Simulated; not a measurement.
# SiH4 (singlet): one geometry, many settings at distance H1–H2 along a hydrogen transfer = 0.792 Å

Aim: run SiH4 (singlet) at one geometry under a spread of methods and options, and see what each costs and gives.

Method: the settings change from run to run; program: unnamed code, Gaussian basis.

4 further runs of the same task are left out: 4 that didn't finish.

## (1) The system

The geometry derives from fragments relaxed apart (PBE0/def2-TZVP) and kept rigid, so it is no stationary point. A hydrogen atom is moved between rigid fragments.

5 atoms, charge 0, spin multiplicity 1.

Atoms are counted from 1 here; the program's logs count them from 0.

Bond lengths: H1–H2 0.792 Å, Si3–H4 1.526 Å, Si3–H5 1.526 Å. Angles: H4–Si3–H5 91.2°.

## (2) HF/STO-3G

Contents of in.yaml:

```yaml
crystal:
  periodic: [false, false, false]
  atoms:
    - {symbol: H, position_ang: [-2.421360, 0.054876, 0.000000]}
    - {symbol: H, position_ang: [-1.629360, 0.054876, 0.000000]}
    - {symbol: Si, position_ang: [0.094640, 0.054876, 0.000000]}
    - {symbol: H, position_ang: [0.706821, -0.819409, 1.090012]}
    - {symbol: H, position_ang: [0.706820, -0.819409, -1.090012]}
basis:
  gaussian: {orbitals: STO-3G, point_charges: [{charge: 0.50, position_ang: [4.872, -0.072, -0.150]}]}
magnetization: {spin_polarized: true, initial_magnetization: 0}
hamiltonian: {xc: hf}
output: {orbitals: {seedname: orbitals}}
```

The run is started by

```console
$ dft run in.yaml --threads 1 --pin off --events-out ev --progress --plain --max-ram 2393MiB
```

Standard output:

```text
Functional definition: HF
  name "HF"
  cite "Fock, Z. Phys. 61, 126 (1930) doi:10.1007/BF01340294"
  parent pbe
  exchange = exact_x
  correlation = 0
142 factors; integrals over basis functions are off by at most 2.2e-5 eV
mean field evaluation 1: about -7829.4903 eV, gradient 5.7e0 eV
mean field evaluation 2: about -7829.5043 eV, gradient 5.6e0 eV
mean field evaluation 4: about -7829.8458 eV, gradient 2.8e-1 eV
mean field evaluation 8: about -7829.8468 eV, gradient 1.5e-5 eV
mean field evaluation 16: about -7829.9089 eV, gradient 2.3e-3 eV
mean field evaluation 32: about -7828.2559 eV, gradient 5.5e0 eV
mean field -7829.90888057 eV, -287.7438440581 hartree, gradient 2.9e-5 eV, S^2 0.298219; 2 other end points of the search recorded, 0 dependent functions left out
reference -7829.90888057 eV, -287.7438440581 hartree; 9, 9 occupied and 4, 4 virtual orbitals, 142 factors
Total energy: -7829.90888057 eV, -287.7438440581 hartree
```

Run time: 0.15 s. Hardware: 1 thread of Arm Neoverse N1, shared host.

From the report: ⟨S²⟩ of the determinant 0.298 (pure singlet: 0.00).

## (3) BCCD on UHF/STO-3G

in.yaml, as its differences from that of step 2:

```diff
@@ -9,5 +9,4 @@
 basis:
-  gaussian: {orbitals: STO-3G, point_charges: [{charge: 0.50, position_ang: [4.872, -0.072, -0.150]}]}
+  gaussian: {orbitals: STO-3G}
 magnetization: {spin_polarized: true, initial_magnetization: 0}
-hamiltonian: {xc: hf}
-output: {orbitals: {seedname: orbitals}}
+correlation: {method: bccd, electrons: outside_noble_gas}
```

Launched as before.

Standard output:

```text
Functional definition: HF
  name "HF"
  cite "Fock, Z. Phys. 61, 126 (1930) doi:10.1007/BF01340294"
  parent pbe
  exchange = exact_x
  correlation = 0
142 factors; integrals over basis functions are off by at most 2.2e-5 eV
mean field evaluation 1: about -7829.5056 eV, gradient 5.7e0 eV
mean field evaluation 2: about -7829.5200 eV, gradient 5.6e0 eV
mean field evaluation 4: about -7829.8595 eV, gradient 2.8e-1 eV
mean field evaluation 8: about -7829.8607 eV, gradient 1.2e-6 eV
mean field evaluation 16: about -7829.9159 eV, gradient 8.6e-4 eV
mean field evaluation 32: about -7829.6817 eV, gradient 2.5e0 eV
mean field evaluation 64: about -7827.5320 eV, gradient 1.7e-3 eV
mean field evaluation 96: about -7827.5348 eV, gradient 2.1e-1 eV
mean field -7829.91591699 eV, -287.7441026418 hartree, gradient 5.4e-6 eV, S^2 0.282767; 5 other end points of the search recorded, 0 dependent functions left out
determinant -7829.91591699 eV, -287.7441026418 hartree, with singles and doubles -7831.99029547 eV, -287.8203346448 hartree
determinant -7827.53195689 eV, -287.6564937240 hartree, with singles and doubles -7829.94117370 eV, -287.7450308088 hartree
5 core orbitals not correlated: weight in the atoms' cores, before any rotation towards them, 1.000 or more for the frozen orbitals, at most 0.000 for the correlated occupied ones
reference -7829.91591699 eV, -287.7441026418 hartree; 4, 4 occupied and 4, 4 virtual orbitals, 142 factors
second order -1.23052372 eV of doubles, -0.00000000 eV of singles
cycle   1  -2.14114013 eV  change   -6.7e-2 eV  update   2.6e-2
cycle   2  -2.10764624 eV  change    3.3e-2 eV  update   1.5e-2
cycle   3  -2.09174848 eV  change    1.6e-2 eV  update   8.6e-3
cycle   4  -2.09257451 eV  change   -8.3e-4 eV  update   5.6e-3
cycle   5  -2.09622154 eV  change   -3.6e-3 eV  update   4.1e-3
cycle   6  -2.09735646 eV  change   -1.1e-3 eV  update   2.2e-3
cycle   7  -2.09721171 eV  change    1.4e-4 eV  update   7.9e-4
cycle   8  -2.09733470 eV  change   -1.2e-4 eV  update   2.3e-4
cycle   9  -2.09749701 eV  change   -1.6e-4 eV  update   8.0e-5
cycle  10  -2.09749731 eV  change   -3.0e-7 eV  update   3.2e-5
cycle  11  -2.09749693 eV  change    3.7e-7 eV  update   1.6e-5
cycle  12  -2.09750211 eV  change   -5.2e-6 eV  update   6.8e-6
Total energy: -7832.01341910 eV, -287.8211844225 hartree
```

Wall time 0.66 s (1 thread of Arm Neoverse N1, shared host).

From the report: ⟨S²⟩ of the determinant 0.283 (pure singlet: 0.00); correlation -2.0975 eV; largest double amplitude 0.15.

## (4) HF/6-31G

in.yaml, as its differences from that of step 3:

```diff
@@ -9,4 +9,6 @@
 basis:
-  gaussian: {orbitals: STO-3G}
+  gaussian: {orbitals: 6-31G, fitting: {mean_field: def2-universal-jkfit}}
 magnetization: {spin_polarized: true, initial_magnetization: 0}
-correlation: {method: bccd, electrons: outside_noble_gas}
+hamiltonian: {xc: hf}
+scf: {lower_state_search: full}
+output: {forces: true, orbitals: {seedname: orbitals}}
```

Same command.

Standard output:

```text
Functional definition: HF
  name "HF"
  cite "Fock, Z. Phys. 61, 126 (1930) doi:10.1007/BF01340294"
  parent pbe
  exchange = exact_x
  correlation = 0
200 factors; integrals over basis functions are off by at most 9.0e-2 eV
mean field evaluation 1: about -7919.6422 eV, gradient 5.9e0 eV
mean field evaluation 2: about -7920.0216 eV, gradient 1.3e0 eV
mean field evaluation 4: about -7920.0485 eV, gradient 1.5e-3 eV
mean field evaluation 8: about -7919.9897 eV, gradient 1.4e0 eV
mean field evaluation 16: about -7920.1053 eV, gradient 3.2e-1 eV
mean field evaluation 32: about -7915.4973 eV, gradient 1.0e1 eV
mean field evaluation 64: about -7920.0475 eV, gradient 1.5e-1 eV
mean field -7920.12745516 eV, -291.0593155221 hartree, gradient 1.2e-5 eV, S^2 0.381327; 4 other end points of the search recorded, 0 dependent functions left out
the calculation of the forces begins
reference -7920.12745516 eV, -291.0593155221 hartree; 9, 9 occupied and 12, 12 virtual orbitals, 200 factors
Total energy: -7920.12745516 eV, -291.0593155221 hartree
Atom 0 at    -2.421360     0.054876     0.000000 Å, force     0.147115    -0.433967     0.000000 eV/Å
Atom 1 at    -1.629360     0.054876     0.000000 Å, force    -2.345572     0.132689     0.000000 eV/Å
Atom 2 at     0.094640     0.054876     0.000000 Å, force     3.073310     0.461743    -0.000000 eV/Å
Atom 3 at     0.706821    -0.819409     1.090012 Å, force    -0.437427    -0.080233     0.370632 eV/Å
Atom 4 at     0.706820    -0.819409    -1.090012 Å, force    -0.437427    -0.080233    -0.370632 eV/Å
Dipole moment:    -0.172789    -0.060945    -0.000000 e Å
```

Run time: 0.36 s. Hardware: 1 thread of Arm Neoverse N1, shared host.

From the report: ⟨S²⟩ of the determinant 0.381 (pure singlet: 0.00).

## (5) CCSD on RHF/cc-pVTZ

Contents of in.yaml:

```yaml
crystal:
  periodic: [false, false, false]
  atoms:
    - {symbol: H, position_ang: [-2.421360, 0.054876, 0.000000]}
    - {symbol: H, position_ang: [-1.629360, 0.054876, 0.000000]}
    - {symbol: Si, position_ang: [0.094640, 0.054876, 0.000000]}
    - {symbol: H, position_ang: [0.706821, -0.819409, 1.090012]}
    - {symbol: H, position_ang: [0.706820, -0.819409, -1.090012]}
basis:
  gaussian: {orbitals: cc-pVTZ}
magnetization: {spin_polarized: false}
correlation: {method: ccsd, electrons: outside_noble_gas}
scf: {lower_state_search: off}
output: {forces: true}
```

The command is unchanged.

Standard output:

```text
Functional definition: HF
  name "HF"
  cite "Fock, Z. Phys. 61, 126 (1930) doi:10.1007/BF01340294"
  parent pbe
  exchange = exact_x
  correlation = 0
these checks for a lower state are left out or cut short: starts, cluster_reference, orbital_swaps, neighbouring_geometries, increment
500 factors; integrals over basis functions are off by at most 1.3e-3 eV
mean field evaluation 1: about -7921.2746 eV, gradient 9.9e0 eV
mean field evaluation 2: about -7921.2759 eV, gradient 9.9e0 eV
mean field evaluation 4: about -7921.8758 eV, gradient 6.6e-1 eV
mean field evaluation 8: about -7921.8791 eV, gradient 1.4e-3 eV
mean field -7921.87908998 eV, -291.1236869143 hartree, gradient 4.3e-6 eV, S^2 0.000000; 0 other end points of the search recorded, 0 dependent functions left out; unrestricted orbitals would lower it
5 core orbitals not correlated: weight in the atoms' cores, before any rotation towards them, 1.000 or more for the frozen orbitals, at most 0.000 for the correlated occupied ones
reference -7921.87908998 eV, -291.1236869143 hartree; 4, 4 occupied and 81, 81 virtual orbitals, 500 factors
second order -4.14153426 eV of doubles, -0.00000000 eV of singles
cycle   1  -4.77281398 eV  change   -6.3e-1 eV  update   6.9e-2
cycle   2  -5.04919651 eV  change   -2.8e-1 eV  update   2.9e-2
cycle   3  -5.06829049 eV  change   -1.9e-2 eV  update   1.0e-2
cycle   4  -5.06888458 eV  change   -5.9e-4 eV  update   4.8e-3
cycle   5  -5.06848057 eV  change    4.0e-4 eV  update   2.1e-3
cycle   6  -5.06863307 eV  change   -1.5e-4 eV  update   1.1e-3
cycle   7  -5.06894140 eV  change   -3.1e-4 eV  update   6.0e-4
cycle   8  -5.06889293 eV  change    4.8e-5 eV  update   2.7e-4
cycle   9  -5.06879658 eV  change    9.6e-5 eV  update   9.2e-5
cycle  10  -5.06881377 eV  change   -1.7e-5 eV  update   3.4e-5
cycle  11  -5.06882507 eV  change   -1.1e-5 eV  update   1.2e-5
cycle  12  -5.06882249 eV  change    2.6e-6 eV  update   3.7e-6
cycle  13  -5.06881910 eV  change    3.4e-6 eV  update   1.5e-6
the calculation of the forces begins
Total energy: -7926.94790908 eV, -291.3099625804 hartree
Atom 0 at    -2.421360     0.054876     0.000000 Å, force    -0.005560    -0.583209    -0.000000 eV/Å
Atom 1 at    -1.629360     0.054876     0.000000 Å, force    -1.827549     0.261119     0.000000 eV/Å
Atom 2 at     0.094640     0.054876     0.000000 Å, force     2.790238     0.616740    -0.000000 eV/Å
Atom 3 at     0.706821    -0.819409     1.090012 Å, force    -0.478565    -0.147325     0.059378 eV/Å
Atom 4 at     0.706820    -0.819409    -1.090012 Å, force    -0.478565    -0.147325    -0.059378 eV/Å
Dipole moment:    -0.183441    -0.024088     0.000000 e Å
Checks for a lower state left out: starts, cluster_reference, orbital_swaps, neighbouring_geometries, increment
```

Wall time 8.5 s (1 thread of Arm Neoverse N1, shared host).

From the report: correlation -5.0688 eV; T1 0.016; largest double amplitude 0.11.

## (6) CCSDT on RHF/def2-mTZVP

in.yaml, as its differences from that of step 5:

```diff
@@ -9,6 +9,5 @@
 basis:
-  gaussian: {orbitals: cc-pVTZ}
+  gaussian: {orbitals: def2-mTZVP}
 magnetization: {spin_polarized: false}
-correlation: {method: ccsd, electrons: outside_noble_gas}
+correlation: {method: ccsdt, electrons: outside_noble_gas, diis_vectors: 1}
 scf: {lower_state_search: off}
-output: {forces: true}
```

The command is unchanged.

Standard output:

```text
Functional definition: HF
  name "HF"
  cite "Fock, Z. Phys. 61, 126 (1930) doi:10.1007/BF01340294"
  parent pbe
  exchange = exact_x
  correlation = 0
these checks for a lower state are left out or cut short: stability, starts, cluster_reference, orbital_swaps, neighbouring_geometries, increment
561 factors; integrals over basis functions are off by at most 1.9e-7 eV
mean field evaluation 1: about -7920.8284 eV, gradient 9.6e0 eV
mean field evaluation 2: about -7920.8272 eV, gradient 9.6e0 eV
mean field evaluation 4: about -7921.3931 eV, gradient 5.3e-1 eV
mean field evaluation 8: about -7921.3960 eV, gradient 9.4e-4 eV
mean field -7921.39600642 eV, -291.1059339210 hartree, gradient 2.7e-6 eV, S^2 0.000000; 0 other end points of the search recorded, 0 dependent functions left out
5 core orbitals not correlated: weight in the atoms' cores, before any rotation towards them, 1.000 or more for the frozen orbitals, at most 0.000 for the correlated occupied ones
reference -7921.39600642 eV, -291.1059339210 hartree; 4, 4 occupied and 25, 25 virtual orbitals, 561 factors
second order -2.52052220 eV of doubles, -0.00000000 eV of singles
cycle   1  -3.06592505 eV  change   -5.5e-1 eV  update   7.3e-2
cycle   2  -3.43369181 eV  change   -3.7e-1 eV  update   3.6e-2
cycle   3  -3.46605640 eV  change   -3.2e-2 eV  update   1.3e-2
cycle   4  -3.47734785 eV  change   -1.1e-2 eV  update   7.6e-3
cycle   5  -3.47464376 eV  change    2.7e-3 eV  update   4.1e-3
cycle   6  -3.47519673 eV  change   -5.5e-4 eV  update   2.3e-3
cycle   7  -3.47431783 eV  change    8.8e-4 eV  update   1.5e-3
cycle   8  -3.47473696 eV  change   -4.2e-4 eV  update   1.0e-3
cycle   9  -3.47473427 eV  change    2.7e-6 eV  update   6.9e-4
cycle  10  -3.47510105 eV  change   -3.7e-4 eV  update   4.7e-4
cycle  11  -3.47515886 eV  change   -5.8e-5 eV  update   2.9e-4
cycle  12  -3.47530242 eV  change   -1.4e-4 eV  update   2.1e-4
cycle  13  -3.47534303 eV  change   -4.1e-5 eV  update   1.4e-4
cycle  14  -3.47542207 eV  change   -7.9e-5 eV  update   1.1e-4
cycle  15  -3.47543899 eV  change   -1.7e-5 eV  update   6.8e-5
cycle  16  -3.47546771 eV  change   -2.9e-5 eV  update   4.7e-5
cycle  17  -3.47547242 eV  change   -4.7e-6 eV  update   3.1e-5
cycle  18  -3.47548542 eV  change   -1.3e-5 eV  update   2.3e-5
cycle  19  -3.47548889 eV  change   -3.5e-6 eV  update   1.6e-5
cycle  20  -3.47549558 eV  change   -6.7e-6 eV  update   1.1e-5
cycle  21  -3.47549628 eV  change   -7.0e-7 eV  update   7.2e-6
cycle  22  -3.47549870 eV  change   -2.4e-6 eV  update   5.2e-6
cycle  23  -3.47549918 eV  change   -4.8e-7 eV  update   3.6e-6
cycle  24  -3.47550066 eV  change   -1.5e-6 eV  update   2.7e-6
cycle  25  -3.47550090 eV  change   -2.5e-7 eV  update   1.7e-6
cycle  26  -3.47550146 eV  change   -5.6e-7 eV  update   1.2e-6
cycle  27  -3.47550151 eV  change   -5.1e-8 eV  update   8.1e-7
Total energy: -7924.87150793 eV, -291.2336562457 hartree
Checks for a lower state left out: stability, starts, cluster_reference, orbital_swaps, neighbouring_geometries, increment
```

Run time: 2.4 s. Hardware: 1 thread of Arm Neoverse N1, shared host.

From the report: correlation -3.4755 eV; T1 0.016; largest double amplitude 0.13.

## (7) CISD/cc-pVTZ

in.yaml, as its differences from that of step 6:

```diff
@@ -9,5 +9,3 @@
 basis:
-  gaussian: {orbitals: def2-mTZVP}
-magnetization: {spin_polarized: false}
-correlation: {method: ccsdt, electrons: outside_noble_gas, diis_vectors: 1}
-scf: {lower_state_search: off}
+  gaussian: {orbitals: cc-pVTZ, fitting: {mean_field: def2-universal-jkfit}}
+correlation: {active_space: {ras: {orbitals: [4, 0, 81], electrons: 8, max_holes: 2, max_particles: 2}, fixed_orbitals: true}}
```

Launched as before.

Standard output:

```text
Functional definition: HF
  name "HF"
  cite "Fock, Z. Phys. 61, 126 (1930) doi:10.1007/BF01340294"
  parent pbe
  exchange = exact_x
  correlation = 0
200 factors; integrals over basis functions are off by at most 1.1e0 eV
mean field evaluation 1: about -7921.2775 eV, gradient 9.9e0 eV
mean field evaluation 2: about -7921.8235 eV, gradient 2.7e0 eV
mean field evaluation 4: about -7921.8788 eV, gradient 1.7e-1 eV
mean field -7921.87934429 eV, -291.1236962599 hartree, gradient 7.1e-7 eV, S^2 0.000000; 0 other end points of the search recorded, 0 dependent functions left out
reference -7921.87934429 eV, -291.1236962599 hartree; 9, 9 occupied and 81, 81 virtual orbitals, 200 factors
state -7926.61862014 eV, -291.2978614350 hartree
Total energy: -7926.61862014 eV, -291.2978614350 hartree
```

Wall time 8 s (1 thread of Arm Neoverse N1, shared host); peak memory 0.35 GiB.

From the report: 73,013 determinants.

## (8) CISD/aug-cc-pVDZ

in.yaml, as its differences from that of step 7:

```diff
@@ -9,3 +9,4 @@
 basis:
-  gaussian: {orbitals: cc-pVTZ, fitting: {mean_field: def2-universal-jkfit}}
-correlation: {active_space: {ras: {orbitals: [4, 0, 81], electrons: 8, max_holes: 2, max_particles: 2}, fixed_orbitals: true}}
+  gaussian: {orbitals: aug-cc-pVDZ}
+correlation: {active_space: {ras: {orbitals: [4, 0, 54], electrons: 8, max_holes: 2, max_particles: 2}, fixed_orbitals: true}}
+output: {forces: true}
```

Launched as before.

Standard output:

```text
Functional definition: HF
  name "HF"
  cite "Fock, Z. Phys. 61, 126 (1930) doi:10.1007/BF01340294"
  parent pbe
  exchange = exact_x
  correlation = 0
612 factors; integrals over basis functions are off by at most 1.2e-3 eV
mean field evaluation 1: about -7920.8868 eV, gradient 9.4e0 eV
mean field evaluation 2: about -7920.8867 eV, gradient 9.4e0 eV
mean field evaluation 4: about -7921.4808 eV, gradient 5.5e-1 eV
mean field evaluation 8: about -7921.4843 eV, gradient 1.2e-3 eV
mean field -7921.48426274 eV, -291.1091772807 hartree, gradient 2.6e-6 eV, S^2 0.000000; 0 other end points of the search recorded, 0 dependent functions left out
reference -7921.48426274 eV, -291.1091772807 hartree; 9, 9 occupied and 54, 54 virtual orbitals, 612 factors
state -7925.75259585 eV, -291.2660356293 hartree
the calculation of the forces begins
Total energy: -7925.75259585 eV, -291.2660356293 hartree
Atom 0 at    -2.421360     0.054876     0.000000 Å, force    -0.331227    -0.591711    -0.000000 eV/Å
Atom 1 at    -1.629360     0.054876     0.000000 Å, force    -1.586061     0.256740     0.000000 eV/Å
Atom 2 at     0.094640     0.054876     0.000000 Å, force     2.774041     0.820254     0.000000 eV/Å
Atom 3 at     0.706821    -0.819409     1.090012 Å, force    -0.428376    -0.242641     0.173495 eV/Å
Atom 4 at     0.706820    -0.819409    -1.090012 Å, force    -0.428376    -0.242641    -0.173495 eV/Å
Dipole moment:    -0.188202    -0.009494     0.000000 e Å
```

Run time: 10 s. Hardware: 1 thread of Arm Neoverse N1, shared host; peak memory 0.41 GiB.

From the report: 32,675 determinants.

## (9) CISD/x2c-TZVPPall

in.yaml, as its differences from that of step 8:

```diff
@@ -9,4 +9,4 @@
 basis:
-  gaussian: {orbitals: aug-cc-pVDZ}
-correlation: {active_space: {ras: {orbitals: [4, 0, 54], electrons: 8, max_holes: 2, max_particles: 2}, fixed_orbitals: true}}
-output: {forces: true}
+  gaussian: {orbitals: x2c-TZVPPall}
+correlation: {active_space: {ras: {orbitals: [4, 0, 89], electrons: 8, max_holes: 2, max_particles: 2}, fixed_orbitals: true}}
+scf: {lower_state_search: light}
```

The command is unchanged.

Standard output:

```text
Functional definition: HF
  name "HF"
  cite "Fock, Z. Phys. 61, 126 (1930) doi:10.1007/BF01340294"
  parent pbe
  exchange = exact_x
  correlation = 0
540 factors; integrals over basis functions are off by at most 1.3e-3 eV
mean field evaluation 1: about -7937.5769 eV, gradient 1.0e1 eV
mean field evaluation 2: about -7937.5758 eV, gradient 1.0e1 eV
mean field evaluation 4: about -7938.1817 eV, gradient 8.4e-1 eV
mean field evaluation 8: about -7938.1854 eV, gradient 2.1e-3 eV
mean field -7938.18536573 eV, -291.7229314954 hartree, gradient 1.0e-5 eV, S^2 0.000000; 0 other end points of the search recorded, 0 dependent functions left out
reference -7938.18536573 eV, -291.7229314954 hartree; 9, 9 occupied and 89, 89 virtual orbitals, 540 factors
state -7942.92777010 eV, -291.8972116415 hartree
Total energy: -7942.92777010 eV, -291.8972116415 hartree
Relativity: scalar
```

Run time: 13 s. Hardware: 1 thread of Arm Neoverse N1, shared host; peak memory 0.47 GiB.

From the report: 88,145 determinants.

## (10) The runs in one table

```
                            level         correlated  functions  energy (eV)    time
HF/STO-3G (beside a point charge)                            13   -7829.9089  0.15 s
               BCCD on UHF/STO-3G  outside noble gas         13   -7832.0134  0.66 s
                         HF/6-31G                            21   -7920.1275  0.36 s
              CCSD on RHF/cc-pVTZ  outside noble gas         90   -7926.9479   8.5 s
          CCSDT on RHF/def2-mTZVP  outside noble gas         34   -7924.8715   2.4 s
                     CISD/cc-pVTZ            valence         90   -7926.6186     8 s
                 CISD/aug-cc-pVDZ  outside noble gas         63   -7925.7526    10 s
                CISD/x2c-TZVPPall            valence         98   -7942.9278    13 s
```

## (11) Summary of results

| quantity | value |
| --- | --- |
| runs | 8 |
| quickest | HF/STO-3G (beside a point charge), 0.15 s |
| slowest | CISD/x2c-TZVPPall, 13 s |

What this shows: Total energies in different bases, with other cores or another treatment of relativity can't be set against each other. CISD/x2c-TZVPPall took 83 times as long as HF/STO-3G (beside a point charge); the jobs differ in more than the method.
